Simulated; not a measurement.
Q: InAs (zinc blende, F-43m) is relaxed with plane-wave PAW PBE. What lattice parameters of the conventional cell result?

A: a = 6.187 Å.

Q: Is it a metal or does it have a gap at this level?

A: No gap at this level.

Measured, for comparison: gap (eV) 0.44 [E0, Γ; static lattice; as given in arXiv:2302.06325] against 0.00; a (Å) 6.047 [static lattice; 0 K; as given in Daniel Mejia-Rodriguez, S. B. Trickey, Physical review. B. (2018), arXiv:1807.09216] against 6.187. The calculation is for a static lattice.

The cell was relaxed with PBE under the symmetry of its start. Scalar-relativistic: spin–orbit coupling is off unless named, which matters more the heavier the elements.

Potentials: the earlier of the program's two PAW sets.
